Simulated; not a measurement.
# The magnesium atom (singlet): density functionals in cc-pVQZ

What do functionals of several rungs give for the magnesium atom (singlet)?

Computed with an electronic-structure code, Gaussian basis. Level: cc-pVQZ, all electrons in the functionals, frozen cores in the correlation of double hybrids and RPA.

To be run: SPW92, PBE, BLYP, revPBE, r2SCAN, B97M-V, PBE0, B3LYP, r2SCANh, r2SCAN0, BHLYP, CAM-B3LYP, wB97X-V, wB97M-V, HSE06, B2PLYP, PBE-QIDH, RPA-PBE.

### 1 The atom

A free atom, in its lowest state of this spin that the program finds.

1 atom, charge 0, spin multiplicity 1.

No dispersion term is added; B97M-V, wB97X-V, wB97M-V hold VV10 nonlocal correlation. B3LYP takes the VWN-RPA correlation. HSE06 is the plane-wave form.

### 2 SPW92 (restricted)

The input, in.yaml:

```yaml
crystal:
  periodic: [false, false, false]
  atoms:
    - {symbol: Mg, position_ang: [0.000000, 0.000000, 0.000000]}
basis:
  gaussian: {orbitals: cc-pVQZ}
hamiltonian: {xc: {name: SPW92}}
```

Run with:

```console
$ dft run in.yaml --threads 1 --pin off --events-out ev --progress --plain --max-ram 2393MiB
```

The program printed:

```text
Functional definition: SPW92
  name "SPW92"
  cite "Dirac, Proc. Camb. Phil. Soc. 26, 376 (1930) doi:10.1017/S0305004100016108"
  cite "Slater, Phys. Rev. 81, 385 (1951) doi:10.1103/PhysRev.81.385"
  cite "Perdew & Wang, Phys. Rev. B 45, 13244 (1992) doi:10.1103/PhysRevB.45.13244"
  exchange = slater_x
  correlation = pw_c
308 factors; their error is unknown
mean field evaluation 1: about -5418.5123 eV, gradient 3.9e0 eV
mean field evaluation 2: about -5418.5254 eV, gradient 1.7e0 eV
mean field evaluation 4: about -5418.5289 eV, gradient 6.5e-2 eV
mean field evaluation 8: about -5418.5133 eV, gradient 1.7e-5 eV
mean field -5418.51332312 eV, -199.1266918243 hartree, gradient 1.7e-5 eV, S^2 0.000000; 0 other end points of the search recorded, 0 dependent functions left out
reference -5418.51335063 eV, -199.1266928354 hartree; 6, 6 occupied and 53, 53 virtual orbitals, 308 factors
Total energy: -5418.51335063 eV, -199.1266928354 hartree
```

It took 0.24 s on 1 thread of AMD EPYC 7R43, shared host.

### 3 PBE (restricted)

in.yaml, as its differences from that of step 2:

```diff
@@ -6,2 +6,3 @@
   gaussian: {orbitals: cc-pVQZ}
-hamiltonian: {xc: {name: SPW92}}
+hamiltonian: {xc: {name: PBE}}
+output: {orbitals: {seedname: orbitals}}
```

Same command.

The program printed:

```text
Functional definition: PBE
  name "PBE"
  cite "Perdew, Burke & Ernzerhof, Phys. Rev. Lett. 77, 3865 (1996) doi:10.1103/PhysRevLett.77.3865"
  parent pbe
  parameter kappa = 0.804
  parameter beta = 0.06672455060314922
  exchange = pbe_x(kappa = kappa, mu = beta*pi^2/3)
  correlation = pbe_c(beta = beta)
308 factors; their error is unknown
mean field evaluation 1: about -5440.9255 eV, gradient 2.9e0 eV
mean field evaluation 2: about -5440.9328 eV, gradient 1.2e0 eV
mean field evaluation 4: about -5440.9189 eV, gradient 4.5e-2 eV
mean field evaluation 8: about -5440.9189 eV, gradient 2.9e-5 eV
mean field -5440.91890362 eV, -199.9500817208 hartree, gradient 2.9e-5 eV, S^2 0.000000; 0 other end points of the search recorded, 0 dependent functions left out
reference -5440.91893228 eV, -199.9500827741 hartree; 6, 6 occupied and 53, 53 virtual orbitals, 308 factors
Total energy: -5440.91893228 eV, -199.9500827741 hartree
```

Run time: 0.36 s. Hardware: 1 thread of AMD EPYC 7R43, shared host.

### 4 BLYP (restricted)

The input, in.yaml:

```yaml
crystal:
  periodic: [false, false, false]
  atoms:
    - {symbol: Mg, position_ang: [0.000000, 0.000000, 0.000000]}
basis:
  gaussian: {orbitals: cc-pVQZ}
hamiltonian: {xc: {name: BLYP}}
```

The command is unchanged.

The program printed:

```text
Functional definition: BLYP
  name "BLYP"
  cite "Becke, Phys. Rev. A 38, 3098 (1988) doi:10.1103/PhysRevA.38.3098"
  cite "Lee, Yang & Parr, Phys. Rev. B 37, 785 (1988) doi:10.1103/PhysRevB.37.785"
  parameter beta = 0.0042
  parameter a = 0.04918
  parameter b = 0.132
  parameter c = 0.2533
  parameter d = 0.349
  exchange = b88_x(beta = beta)
  correlation = lyp_c(a = a, b = b, c = c, d = d)
308 factors; their error is unknown
mean field evaluation 1: about -5444.6134 eV, gradient 3.1e0 eV
mean field evaluation 2: about -5444.6225 eV, gradient 1.2e0 eV
mean field evaluation 4: about -5444.6086 eV, gradient 5.8e-2 eV
mean field evaluation 8: about -5444.6086 eV, gradient 7.3e-5 eV
mean field -5444.60862002 eV, -200.0856762973 hartree, gradient 7.3e-5 eV, S^2 0.000000; 0 other end points of the search recorded, 0 dependent functions left out
reference -5444.60881870 eV, -200.0856835988 hartree; 6, 6 occupied and 53, 53 virtual orbitals, 308 factors
Total energy: -5444.60881870 eV, -200.0856835988 hartree
```

Run time: 0.39 s. Hardware: 1 thread of AMD EPYC 7R43, shared host.

### 5 revPBE (restricted)

in.yaml, as its differences from that of step 4:

```diff
@@ -6,2 +6,2 @@
   gaussian: {orbitals: cc-pVQZ}
-hamiltonian: {xc: {name: BLYP}}
+hamiltonian: {xc: {name: revPBE}}
```

Same command.

The program printed:

```text
Functional definition: revPBE
  name "revPBE"
  cite "Zhang & Yang, Phys. Rev. Lett. 80, 890 (1998) doi:10.1103/PhysRevLett.80.890"
  cite "Perdew, Burke & Ernzerhof, Phys. Rev. Lett. 77, 3865 (1996) doi:10.1103/PhysRevLett.77.3865"
  parameter kappa = 1.245
  parameter beta = 0.06672455060314922
  exchange = pbe_x(kappa = kappa, mu = beta*pi^2/3)
  correlation = pbe_c(beta = beta)
308 factors; their error is unknown
mean field evaluation 1: about -5443.1278 eV, gradient 2.6e0 eV
mean field evaluation 2: about -5443.1338 eV, gradient 1.1e0 eV
mean field evaluation 4: about -5443.1196 eV, gradient 3.6e-2 eV
mean field evaluation 8: about -5443.1196 eV, gradient 4.1e-5 eV
mean field -5443.11959593 eV, -200.0309556714 hartree, gradient 4.1e-5 eV, S^2 0.000000; 0 other end points of the search recorded, 0 dependent functions left out
reference -5443.11963150 eV, -200.0309569787 hartree; 6, 6 occupied and 53, 53 virtual orbitals, 308 factors
Total energy: -5443.11963150 eV, -200.0309569787 hartree
```

It took 0.39 s on 1 thread of AMD EPYC 7R43, shared host.

### 6 r2SCAN (restricted)

in.yaml, as its differences from that of step 5:

```diff
@@ -6,2 +6,2 @@
   gaussian: {orbitals: cc-pVQZ}
-hamiltonian: {xc: {name: revPBE}}
+hamiltonian: {xc: {name: r2SCAN}}
```

Same command.

The program printed:

```text
Functional definition: r2SCAN
  name "r2SCAN"
  cite "Furness, Kaplan, Ning, Perdew & Sun, J. Phys. Chem. Lett. 11, 8208 (2020) doi:10.1021/acs.jpclett.0c02405"
  cite "Furness, Kaplan, Ning, Perdew & Sun, J. Phys. Chem. Lett. 11, 9248 (2020) doi:10.1021/acs.jpclett.0c03077"
  parent r2scan
  parameter k0 = 0.174
  parameter k1 = 0.065
  parameter a1 = 4.9479
  exchange = r2scan_x(k0 = k0, k1 = k1, a1 = a1)
  correlation = r2scan_c
308 factors; their error is unknown
mean field evaluation 1: about -5443.3998 eV, gradient 1.6e0 eV
mean field evaluation 2: about -5443.4021 eV, gradient 6.2e-1 eV
mean field evaluation 4: about -5443.3870 eV, gradient 2.0e-2 eV
mean field evaluation 8: about -5443.3870 eV, gradient 1.9e-6 eV
mean field -5443.38700132 eV, -200.0407826384 hartree, gradient 1.8e-6 eV, S^2 0.000000; 0 other end points of the search recorded, 0 dependent functions left out
reference -5443.38701185 eV, -200.0407830251 hartree; 6, 6 occupied and 53, 53 virtual orbitals, 308 factors
Total energy: -5443.38701185 eV, -200.0407830251 hartree
```

Run time: 0.72 s. Hardware: 1 thread of AMD EPYC 7R43, shared host.

### 7 B97M-V (restricted)

in.yaml, as its differences from that of step 6:

```diff
@@ -6,2 +6,2 @@
   gaussian: {orbitals: cc-pVQZ}
-hamiltonian: {xc: {name: r2SCAN}}
+hamiltonian: {xc: {name: B97M-V}}
```

Same command.

The program printed, shortened:

```text
Functional definition: B97M-V
  name "B97M-V"
  cite "Mardirossian & Head-Gordon, J. Chem. Phys. 142, 074111 (2015) doi:10.1063/1.4907719"
  cite "Becke, J. Chem. Phys. 107, 8554 (1997) doi:10.1063/1.475007"
  cite "Vydrov & Van Voorhis, J. Chem. Phys. 133, 244103 (2010) doi:10.1063/1.3521275"
  # Of w^i u^j: cxij and so on, Table III.
[...]
  gx(w, u) = cx00 + cx01*u + cx02*u^2 + (cx10 + cx11*u)*w
  gss(w, u) = css00 + css02*u^2 + css10*w + (css32*w^3 + css42*w^4)*u^2
  gos(w, u) = cos00 + cos01*u + cos03*u^3 + cos10*w + cos32*w^3*u^2
[...]
      + integral(e_c_pw_mod_opposite_spin*gos(b97_w_opposite, b97_u_opposite)) + vv10(b, c)
308 factors; their error is unknown
[...]
mean field -5443.05360756 eV, -200.0285306436 hartree, gradient 5.2e-5 eV, S^2 0.000000; 0 other end points of the search recorded, 0 dependent functions left out
reference -5443.05364993 eV, -200.0285322007 hartree; 6, 6 occupied and 53, 53 virtual orbitals, 308 factors
Total energy: -5443.05364993 eV, -200.0285322007 hartree
```

Wall time 1 s (1 thread of AMD EPYC 7R43, shared host).

### 8 PBE0 (restricted)

in.yaml, as its differences from that of step 7:

```diff
@@ -6,2 +6,3 @@
   gaussian: {orbitals: cc-pVQZ}
-hamiltonian: {xc: {name: B97M-V}}
+hamiltonian: {xc: {name: PBE0}}
+output: {orbitals: {seedname: orbitals}}
```

Same command.

The program printed:

```text
Functional definition: PBE0
  name "PBE0"
  cite "Adamo & Barone, J. Chem. Phys. 110, 6158 (1999) doi:10.1063/1.478522"
  cite "Perdew, Burke & Ernzerhof, Phys. Rev. Lett. 77, 3865 (1996) doi:10.1103/PhysRevLett.77.3865"
  parent pbe
  parameter a = 0.25
  parameter kappa = 0.804
  parameter beta = 0.06672455060314922
  exchange = (1 - a)*pbe_x(kappa = kappa, mu = beta*pi^2/3) + a*exact_x
  correlation = pbe_c(beta = beta)
320 factors; their error is unknown
mean field evaluation 1: about -5441.3692 eV, gradient 1.4e0 eV
mean field evaluation 2: about -5441.3711 eV, gradient 4.7e-1 eV
mean field evaluation 4: about -5441.4028 eV, gradient 2.7e-2 eV
mean field evaluation 8: about -5441.4028 eV, gradient 7.5e-5 eV
mean field -5441.40284824 eV, -199.9678663573 hartree, gradient 7.5e-5 eV, S^2 0.000000; 0 other end points of the search recorded, 0 dependent functions left out
reference -5441.40286968 eV, -199.9678671453 hartree; 6, 6 occupied and 53, 53 virtual orbitals, 320 factors
Total energy: -5441.40286968 eV, -199.9678671453 hartree
```

It took 0.39 s on 1 thread of AMD EPYC 7R43, shared host.

### 9 B3LYP (restricted)

The input, in.yaml:

```yaml
crystal:
  periodic: [false, false, false]
  atoms:
    - {symbol: Mg, position_ang: [0.000000, 0.000000, 0.000000]}
basis:
  gaussian: {orbitals: cc-pVQZ}
hamiltonian: {xc: {name: B3LYP}}
```

Launched as before.

The program printed:

```text
Functional definition: B3LYP
  name "B3LYP"
  cite "Stephens, Devlin, Chabalowski & Frisch, J. Phys. Chem. 98, 11623 (1994) doi:10.1021/j100096a001"
  cite "Becke, Phys. Rev. A 38, 3098 (1988) doi:10.1103/PhysRevA.38.3098"
  cite "Lee, Yang & Parr, Phys. Rev. B 37, 785 (1988) doi:10.1103/PhysRevB.37.785"
  cite "Vosko, Wilk & Nusair, Can. J. Phys. 58, 1200 (1980) doi:10.1139/p80-159"
  parameter a0 = 0.2
  parameter ax = 0.72
  parameter ac = 0.81
  exchange = (1 - a0 - ax)*slater_x + ax*b88_x + a0*exact_x
  correlation = (1 - ac)*vwn_rpa_c + ac*lyp_c
308 factors; their error is unknown
mean field evaluation 1: about -5444.9434 eV, gradient 1.8e0 eV
mean field evaluation 2: about -5444.9461 eV, gradient 6.1e-1 eV
mean field evaluation 4: about -5444.9686 eV, gradient 3.5e-2 eV
mean field evaluation 8: about -5444.9687 eV, gradient 3.9e-5 eV
mean field -5444.96865105 eV, -200.0989071938 hartree, gradient 3.9e-5 eV, S^2 0.000000; 0 other end points of the search recorded, 0 dependent functions left out
reference -5444.96880172 eV, -200.0989127309 hartree; 6, 6 occupied and 53, 53 virtual orbitals, 308 factors
Total energy: -5444.96880172 eV, -200.0989127309 hartree
```

It took 0.42 s on 1 thread of AMD EPYC 7R43, shared host.

### 10 r2SCANh (restricted)

in.yaml, as its differences from that of step 9:

```diff
@@ -6,2 +6,2 @@
   gaussian: {orbitals: cc-pVQZ}
-hamiltonian: {xc: {name: B3LYP}}
+hamiltonian: {xc: {name: r2SCANh}}
```

Launched as before.

The program printed, shortened:

```text
Functional definition: r2SCANh
  name "r2SCANh"
  cite "Bursch, Neugebauer, Ehlert & Grimme, J. Chem. Phys. 156, 134105 (2022) doi:10.1063/5.0086040"
  cite "Furness, Kaplan, Ning, Perdew & Sun, J. Phys. Chem. Lett. 11, 8208 (2020) doi:10.1021/acs.jpclett.0c02405"
  cite "Furness, Kaplan, Ning, Perdew & Sun, J. Phys. Chem. Lett. 11, 9248 (2020) doi:10.1021/acs.jpclett.0c03077"
  parent r2scan
[...]
308 factors; their error is unknown
[...]
mean field -5443.34453513 eV, -200.0392220345 hartree, gradient 3.2e-6 eV, S^2 0.000000; 0 other end points of the search recorded, 0 dependent functions left out
reference -5443.34454470 eV, -200.0392223864 hartree; 6, 6 occupied and 53, 53 virtual orbitals, 308 factors
Total energy: -5443.34454470 eV, -200.0392223864 hartree
```

It took 0.72 s on 1 thread of AMD EPYC 7R43, shared host.

(Part 1 of 2 ends here.)
